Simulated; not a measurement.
# PNH (doublet): PBE, BLYP, r2SCAN, PBE0, B3LYP, wB97M-V, B2PLYP, RPA-PBE over vertical spin and charge gaps, cc-pVTZ, part 2 of 3

Gaussian basis; cc-pVTZ, all electrons in the functionals, frozen cores in the correlation of double hybrids and RPA. The steps go on from the part before.

### Step 13. PBE0, charge 0, quartet

in.yaml

```yaml
crystal:
  periodic: [false, false, false]
  atoms:
    - {symbol: N, position_ang: [0.000000, -0.117899, 1.017231]}
    - {symbol: P, position_ang: [0.000000, 0.031932, -0.514503]}
    - {symbol: H, position_ang: [0.000000, 0.657116, 1.674759]}
basis:
  gaussian: {orbitals: cc-pVTZ}
magnetization: {spin_polarized: true, initial_magnetization: 3}
hamiltonian: {xc: {name: PBE0}}
output: {forces: true, orbitals: {seedname: orbitals}}
```

The run is started by

```sh
$ dft run in.yaml --threads 1 --pin off --events-out ev --progress --plain --max-ram 4096MiB --backend cpu
```

Output, cut to the lines that bear on the results:

```text
Functional definition: PBE0
  name "PBE0"
  cite "Adamo & Barone, J. Chem. Phys. 110, 6158 (1999) doi:10.1063/1.478522"
  cite "Perdew, Burke & Ernzerhof, Phys. Rev. Lett. 77, 3865 (1996) doi:10.1103/PhysRevLett.77.3865"
  parent pbe
[...]
522 factors; their error is unknown
[...]
mean field -10785.50519167 eV, -396.3600051158 hartree, gradient 4.0e-6 eV, S^2 3.763848; 2 other end points of the search recorded, 0 dependent functions left out
[...]
reference -10785.50521237 eV, -396.3600058767 hartree; 13, 10 occupied and 65, 68 virtual orbitals, 522 factors
Total energy: -10785.50521237 eV, -396.3600058767 hartree
Atom 0 at     0.000000    -0.117899     1.017231 Å, force     0.000000    -0.896045     9.392119 eV/Å
Atom 1 at     0.000000     0.031932    -0.514503 Å, force    -0.000000     0.872273    -9.530911 eV/Å
Atom 2 at     0.000000     0.657116     1.674759 Å, force     0.000000     0.023772     0.138792 eV/Å
Dipole moment:     0.000000     0.247892     0.364418 e Å
```

It took 4.2 s on 1 thread of AMD EPYC 7R13, shared host.

From the report: ⟨S²⟩ of the determinant 3.764 (pure quartet: 3.75).

From charge 0, doublet: +337.2 kJ/mol.

### Step 14. PBE0, charge 1, singlet

in.yaml: that of step 13 with these lines changed.

```diff
@@ -8,3 +8,4 @@
   gaussian: {orbitals: cc-pVTZ}
-magnetization: {spin_polarized: true, initial_magnetization: 3}
+total_charge: 1
+magnetization: {spin_polarized: true, initial_magnetization: 0}
 hamiltonian: {xc: {name: PBE0}}
```

Launched as before.

Output, cut to the lines that bear on the results:

```text
Functional definition: PBE0
  name "PBE0"
  cite "Adamo & Barone, J. Chem. Phys. 110, 6158 (1999) doi:10.1063/1.478522"
  cite "Perdew, Burke & Ernzerhof, Phys. Rev. Lett. 77, 3865 (1996) doi:10.1103/PhysRevLett.77.3865"
  parent pbe
[...]
522 factors; their error is unknown
[...]
mean field -10780.77210839 eV, -396.1860675136 hartree, gradient 2.9e-5 eV, S^2 0.000000; 1 other end points of the search recorded, 0 dependent functions left out
[...]
reference -10780.77212651 eV, -396.1860681793 hartree; 11, 11 occupied and 67, 67 virtual orbitals, 522 factors
Total energy: -10780.77212651 eV, -396.1860681793 hartree
Atom 0 at     0.000000    -0.117899     1.017231 Å, force     0.000000     1.405174    -4.482518 eV/Å
Atom 1 at     0.000000     0.031932    -0.514503 Å, force    -0.000000    -1.054143     3.343278 eV/Å
Atom 2 at     0.000000     0.657116     1.674759 Å, force    -0.000000    -0.351031     1.139240 eV/Å
Dipole moment:     0.000000     0.294123    -0.171147 e Å
```

Wall time 1.3 s (1 thread of AMD EPYC 7R13, shared host).

From the report: ⟨S²⟩ of the determinant 0.000 (pure singlet: 0.00).

From charge 0, doublet: +793.9 kJ/mol.

### Step 15. PBE0, charge 1, triplet

in.yaml: that of step 14 with these lines changed.

```diff
@@ -9,4 +9,4 @@
 total_charge: 1
-magnetization: {spin_polarized: true, initial_magnetization: 0}
+magnetization: {spin_polarized: true, initial_magnetization: 2}
 hamiltonian: {xc: {name: PBE0}}
-output: {forces: true, orbitals: {seedname: orbitals}}
+output: {orbitals: {seedname: orbitals}}
```

Same command.

Output, cut to the lines that bear on the results:

```text
Functional definition: PBE0
  name "PBE0"
  cite "Adamo & Barone, J. Chem. Phys. 110, 6158 (1999) doi:10.1063/1.478522"
  cite "Perdew, Burke & Ernzerhof, Phys. Rev. Lett. 77, 3865 (1996) doi:10.1103/PhysRevLett.77.3865"
  parent pbe
[...]
522 factors; their error is unknown
[...]
mean field -10777.71382171 eV, -396.0736775510 hartree, gradient 4.1e-6 eV, S^2 2.007883; 1 other end points of the search recorded, 0 dependent functions left out
reference -10777.71384046 eV, -396.0736782400 hartree; 12, 10 occupied and 66, 68 virtual orbitals, 522 factors
Total energy: -10777.71384046 eV, -396.0736782400 hartree
```

Run time: 2.1 s. Hardware: 1 thread of AMD EPYC 7R13, shared host.

From the report: ⟨S²⟩ of the determinant 2.008 (pure triplet: 2.00).

From charge 0, doublet: +1089.0 kJ/mol.

### Step 16. B3LYP, charge 0, doublet

in.yaml: that of step 15 with these lines changed.

```diff
@@ -8,5 +8,3 @@
   gaussian: {orbitals: cc-pVTZ}
-total_charge: 1
-magnetization: {spin_polarized: true, initial_magnetization: 2}
-hamiltonian: {xc: {name: PBE0}}
-output: {orbitals: {seedname: orbitals}}
+magnetization: {spin_polarized: true, initial_magnetization: 1}
+hamiltonian: {xc: {name: B3LYP}}
```

The command is unchanged.

Output, cut to the lines that bear on the results:

```text
Functional definition: B3LYP
  name "B3LYP"
  cite "Stephens, Devlin, Chabalowski & Frisch, J. Phys. Chem. 98, 11623 (1994) doi:10.1021/j100096a001"
  cite "Becke, Phys. Rev. A 38, 3098 (1988) doi:10.1103/PhysRevA.38.3098"
  cite "Lee, Yang & Parr, Phys. Rev. B 37, 785 (1988) doi:10.1103/PhysRevB.37.785"
  cite "Vosko, Wilk & Nusair, Can. J. Phys. 58, 1200 (1980) doi:10.1139/p80-159"
[...]
503 factors; their error is unknown
[...]
mean field -10794.88029323 eV, -396.7045337436 hartree, gradient 1.9e-5 eV, S^2 0.754607; 1 other end points of the search recorded, 0 dependent functions left out
reference -10794.88046266 eV, -396.7045399702 hartree; 12, 11 occupied and 66, 67 virtual orbitals, 503 factors
Total energy: -10794.88046266 eV, -396.7045399702 hartree
```

Wall time 1.1 s (1 thread of AMD EPYC 7R13, shared host).

From the report: ⟨S²⟩ of the determinant 0.755 (pure doublet: 0.75).

### Step 17. B3LYP, charge 0, quartet

in.yaml: that of step 16 with these lines changed.

```diff
@@ -8,3 +8,3 @@
   gaussian: {orbitals: cc-pVTZ}
-magnetization: {spin_polarized: true, initial_magnetization: 1}
+magnetization: {spin_polarized: true, initial_magnetization: 3}
 hamiltonian: {xc: {name: B3LYP}}
```

Same command.

Output, cut to the lines that bear on the results:

```text
Functional definition: B3LYP
  name "B3LYP"
  cite "Stephens, Devlin, Chabalowski & Frisch, J. Phys. Chem. 98, 11623 (1994) doi:10.1021/j100096a001"
  cite "Becke, Phys. Rev. A 38, 3098 (1988) doi:10.1103/PhysRevA.38.3098"
  cite "Lee, Yang & Parr, Phys. Rev. B 37, 785 (1988) doi:10.1103/PhysRevB.37.785"
  cite "Vosko, Wilk & Nusair, Can. J. Phys. 58, 1200 (1980) doi:10.1139/p80-159"
[...]
503 factors; their error is unknown
[...]
mean field -10791.19999182 eV, -396.5692851612 hartree, gradient 2.8e-6 eV, S^2 3.760154; 2 other end points of the search recorded, 0 dependent functions left out
reference -10791.20016580 eV, -396.5692915550 hartree; 13, 10 occupied and 65, 68 virtual orbitals, 503 factors
Total energy: -10791.20016580 eV, -396.5692915550 hartree
```

Wall time 4.8 s (1 thread of AMD EPYC 7R13, shared host).

From the report: ⟨S²⟩ of the determinant 3.760 (pure quartet: 3.75).

From charge 0, doublet: +355.1 kJ/mol.

### Step 18. B3LYP, charge 1, singlet

in.yaml: that of step 17 with these lines changed.

```diff
@@ -8,3 +8,4 @@
   gaussian: {orbitals: cc-pVTZ}
-magnetization: {spin_polarized: true, initial_magnetization: 3}
+total_charge: 1
+magnetization: {spin_polarized: true, initial_magnetization: 0}
 hamiltonian: {xc: {name: B3LYP}}
```

The command is unchanged.

Output, cut to the lines that bear on the results:

```text
Functional definition: B3LYP
  name "B3LYP"
  cite "Stephens, Devlin, Chabalowski & Frisch, J. Phys. Chem. 98, 11623 (1994) doi:10.1021/j100096a001"
  cite "Becke, Phys. Rev. A 38, 3098 (1988) doi:10.1103/PhysRevA.38.3098"
  cite "Lee, Yang & Parr, Phys. Rev. B 37, 785 (1988) doi:10.1103/PhysRevB.37.785"
  cite "Vosko, Wilk & Nusair, Can. J. Phys. 58, 1200 (1980) doi:10.1139/p80-159"
[...]
503 factors; their error is unknown
[...]
mean field -10786.70376435 eV, -396.4040518493 hartree, gradient 7.4e-5 eV, S^2 0.000000; 1 other end points of the search recorded, 0 dependent functions left out
reference -10786.70393191 eV, -396.4040580072 hartree; 11, 11 occupied and 67, 67 virtual orbitals, 503 factors
Total energy: -10786.70393191 eV, -396.4040580072 hartree
```

Run time: 1.1 s. Hardware: 1 thread of AMD EPYC 7R13, shared host.

From the report: ⟨S²⟩ of the determinant 0.000 (pure singlet: 0.00).

From charge 0, doublet: +788.9 kJ/mol.

### Step 19. B3LYP, charge 1, triplet

in.yaml: that of step 18 with these lines changed.

```diff
@@ -9,3 +9,3 @@
 total_charge: 1
-magnetization: {spin_polarized: true, initial_magnetization: 0}
+magnetization: {spin_polarized: true, initial_magnetization: 2}
 hamiltonian: {xc: {name: B3LYP}}
```

Launched as before.

Output, cut to the lines that bear on the results:

```text
Functional definition: B3LYP
  name "B3LYP"
  cite "Stephens, Devlin, Chabalowski & Frisch, J. Phys. Chem. 98, 11623 (1994) doi:10.1021/j100096a001"
  cite "Becke, Phys. Rev. A 38, 3098 (1988) doi:10.1103/PhysRevA.38.3098"
  cite "Lee, Yang & Parr, Phys. Rev. B 37, 785 (1988) doi:10.1103/PhysRevB.37.785"
  cite "Vosko, Wilk & Nusair, Can. J. Phys. 58, 1200 (1980) doi:10.1139/p80-159"
[...]
503 factors; their error is unknown
[...]
mean field -10783.50973939 eV, -396.2866735971 hartree, gradient 6.4e-6 eV, S^2 2.006195; 2 other end points of the search recorded, 0 dependent functions left out
reference -10783.50990165 eV, -396.2866795601 hartree; 12, 10 occupied and 66, 68 virtual orbitals, 503 factors
Total energy: -10783.50990165 eV, -396.2866795601 hartree
```

Run time: 2.3 s. Hardware: 1 thread of AMD EPYC 7R13, shared host.

From the report: ⟨S²⟩ of the determinant 2.006 (pure triplet: 2.00).

From charge 0, doublet: +1097.1 kJ/mol.

### Step 20. wB97M-V, charge 0, doublet

in.yaml: that of step 19 with these lines changed.

```diff
@@ -8,4 +8,4 @@
   gaussian: {orbitals: cc-pVTZ}
-total_charge: 1
-magnetization: {spin_polarized: true, initial_magnetization: 2}
-hamiltonian: {xc: {name: B3LYP}}
+magnetization: {spin_polarized: true, initial_magnetization: 1}
+hamiltonian: {xc: {name: wB97M-V}}
+output: {forces: true, orbitals: {seedname: orbitals}}
```

Launched as before.

Output:

```text
Functional definition: wB97M-V
  name "wB97M-V"
  cite "Mardirossian & Head-Gordon, J. Chem. Phys. 144, 214110 (2016) doi:10.1063/1.4952647"
  cite "Becke, J. Chem. Phys. 107, 8554 (1997) doi:10.1063/1.475007"
  cite "Vydrov & Van Voorhis, J. Chem. Phys. 133, 244103 (2010) doi:10.1063/1.3521275"
  # Of w^i u^j: cxij and so on, Table III.
  parameter omega = 0.3/bohr
  parameter cx = 0.15
  parameter cx01 = 1.007
  parameter cx10 = 0.259
  parameter css00 = 0.443
  parameter css04 = -1.437
  parameter css10 = -4.535
  parameter css20 = -3.390
  parameter css43 = 4.278
  parameter cos00 = 1.000
  parameter cos10 = 1.358
  parameter cos20 = 2.924
  parameter cos21 = -8.812
  parameter cos60 = -1.390
  parameter cos61 = 9.142
  parameter b = 6.0
  parameter c = 0.01
  gx(w, u) = 1 - cx + cx01*u + cx10*w
  gss(w, u) = css00 + css04*u^4 + css10*w + css20*w^2 + css43*w^4*u^3
  gos(w, u) = cos00 + cos10*w + (cos20 + cos21*u)*w^2 + (cos60 + cos61*u)*w^6
  exchange = spin_sum(e_x_unif_sr(omega)*gx(b97_w, b97_u_x)) + cx*exact_x_sr(omega) + exact_x_lr(omega)
  correlation = spin_sum(e_c_pw_mod_same_spin*gss(b97_w, b97_u_same))
      + integral(e_c_pw_mod_opposite_spin*gos(b97_w_opposite, b97_u_opposite)) + vv10(b, c)
500 factors; their error is unknown
93 factors; integrals over basis functions are off by at most 6.3e-5 eV
mean field evaluation 1: about -10788.7097 eV, gradient 3.4e1 eV
mean field evaluation 2: about -10782.3274 eV, gradient 4.9e1 eV
mean field evaluation 4: about -10793.2203 eV, gradient 7.6e-1 eV
mean field evaluation 8: about -10793.2245 eV, gradient 5.7e-2 eV
mean field evaluation 16: about -10793.2676 eV, gradient 6.7e-4 eV
mean field -10793.26756227 eV, -396.6452669738 hartree, gradient 7.9e-6 eV, S^2 0.752913; 1 other end points of the search recorded, 0 dependent functions left out
the calculation of the forces begins
reference -10793.26759043 eV, -396.6452680088 hartree; 12, 11 occupied and 66, 67 virtual orbitals, 500 factors
Total energy: -10793.26759043 eV, -396.6452680088 hartree
Atom 0 at     0.000000    -0.117899     1.017231 Å, force    -0.000000    -0.025270     0.185973 eV/Å
Atom 1 at     0.000000     0.031932    -0.514503 Å, force     0.000000     0.031031    -0.148455 eV/Å
Atom 2 at     0.000000     0.657116     1.674759 Å, force     0.000000    -0.005760    -0.037518 eV/Å
Dipole moment:     0.000000     0.272603    -0.045695 e Å
```

Wall time 5.5 s (1 thread of AMD EPYC 7R13, shared host).

From the report: ⟨S²⟩ of the determinant 0.753 (pure doublet: 0.75).

### Step 21. wB97M-V, charge 0, quartet

in.yaml: that of step 20 with these lines changed.

```diff
@@ -8,3 +8,3 @@
   gaussian: {orbitals: cc-pVTZ}
-magnetization: {spin_polarized: true, initial_magnetization: 1}
+magnetization: {spin_polarized: true, initial_magnetization: 3}
 hamiltonian: {xc: {name: wB97M-V}}
```

Same command.

Output:

```text
Functional definition: wB97M-V
  name "wB97M-V"
  cite "Mardirossian & Head-Gordon, J. Chem. Phys. 144, 214110 (2016) doi:10.1063/1.4952647"
  cite "Becke, J. Chem. Phys. 107, 8554 (1997) doi:10.1063/1.475007"
  cite "Vydrov & Van Voorhis, J. Chem. Phys. 133, 244103 (2010) doi:10.1063/1.3521275"
  # Of w^i u^j: cxij and so on, Table III.
  parameter omega = 0.3/bohr
  parameter cx = 0.15
  parameter cx01 = 1.007
  parameter cx10 = 0.259
  parameter css00 = 0.443
  parameter css04 = -1.437
  parameter css10 = -4.535
  parameter css20 = -3.390
  parameter css43 = 4.278
  parameter cos00 = 1.000
  parameter cos10 = 1.358
  parameter cos20 = 2.924
  parameter cos21 = -8.812
  parameter cos60 = -1.390
  parameter cos61 = 9.142
  parameter b = 6.0
  parameter c = 0.01
  gx(w, u) = 1 - cx + cx01*u + cx10*w
  gss(w, u) = css00 + css04*u^4 + css10*w + css20*w^2 + css43*w^4*u^3
  gos(w, u) = cos00 + cos10*w + (cos20 + cos21*u)*w^2 + (cos60 + cos61*u)*w^6
  exchange = spin_sum(e_x_unif_sr(omega)*gx(b97_w, b97_u_x)) + cx*exact_x_sr(omega) + exact_x_lr(omega)
  correlation = spin_sum(e_c_pw_mod_same_spin*gss(b97_w, b97_u_same))
      + integral(e_c_pw_mod_opposite_spin*gos(b97_w_opposite, b97_u_opposite)) + vv10(b, c)
500 factors; their error is unknown
93 factors; integrals over basis functions are off by at most 6.3e-5 eV
mean field evaluation 1: about -10786.3745 eV, gradient 2.6e1 eV
mean field evaluation 2: about -10785.3114 eV, gradient 3.1e1 eV
mean field evaluation 4: about -10789.2920 eV, gradient 1.1e0 eV
mean field evaluation 8: about -10789.3712 eV, gradient 1.7e-1 eV
mean field evaluation 16: about -10789.4170 eV, gradient 1.5e-3 eV
mean field evaluation 32: about -10789.5032 eV, gradient 9.4e-2 eV
mean field -10789.50325359 eV, -396.5069311815 hartree, gradient 4.7e-6 eV, S^2 3.756280; 2 other end points of the search recorded, 0 dependent functions left out
the calculation of the forces begins
reference -10789.50328127 eV, -396.5069321988 hartree; 13, 10 occupied and 65, 68 virtual orbitals, 500 factors
Total energy: -10789.50328127 eV, -396.5069321988 hartree
Atom 0 at     0.000000    -0.117899     1.017231 Å, force    -0.000000    -0.846442     9.442126 eV/Å
Atom 1 at     0.000000     0.031932    -0.514503 Å, force     0.000000     0.868026    -9.555609 eV/Å
Atom 2 at     0.000000     0.657116     1.674759 Å, force     0.000000    -0.021584     0.113483 eV/Å
Dipole moment:     0.000000     0.250879     0.348403 e Å
```

It took 14 s on 1 thread of AMD EPYC 7R13, shared host; peak memory 0.25 GiB.

From the report: ⟨S²⟩ of the determinant 3.756 (pure quartet: 3.75).

From charge 0, doublet: +363.2 kJ/mol.

### Step 22. wB97M-V, charge 1, singlet

in.yaml: that of step 21 with these lines changed.

```diff
@@ -8,3 +8,4 @@
   gaussian: {orbitals: cc-pVTZ}
-magnetization: {spin_polarized: true, initial_magnetization: 3}
+total_charge: 1
+magnetization: {spin_polarized: true, initial_magnetization: 0}
 hamiltonian: {xc: {name: wB97M-V}}
```

Same command.

Output, cut to the lines that bear on the results:

```text
Functional definition: wB97M-V
  name "wB97M-V"
  cite "Mardirossian & Head-Gordon, J. Chem. Phys. 144, 214110 (2016) doi:10.1063/1.4952647"
  cite "Becke, J. Chem. Phys. 107, 8554 (1997) doi:10.1063/1.475007"
  cite "Vydrov & Van Voorhis, J. Chem. Phys. 133, 244103 (2010) doi:10.1063/1.3521275"
  # Of w^i u^j: cxij and so on, Table III.
[...]
  gx(w, u) = 1 - cx + cx01*u + cx10*w
[...]
reference -10785.32459344 eV, -396.3533682534 hartree; 11, 11 occupied and 67, 67 virtual orbitals, 500 factors
Total energy: -10785.32459344 eV, -396.3533682534 hartree
Atom 0 at     0.000000    -0.117899     1.017231 Å, force    -0.000000     1.427188    -4.773856 eV/Å
Atom 1 at     0.000000     0.031932    -0.514503 Å, force     0.000000    -1.078720     3.641550 eV/Å
Atom 2 at     0.000000     0.657116     1.674759 Å, force     0.000000    -0.348468     1.132306 eV/Å
Dipole moment:     0.000000     0.297687    -0.202925 e Å
```

It took 3.5 s on 1 thread of AMD EPYC 7R13, shared host.

From the report: ⟨S²⟩ of the determinant 0.000 (pure singlet: 0.00).

From charge 0, doublet: +766.4 kJ/mol.

(Continued in part 3 of 3.)
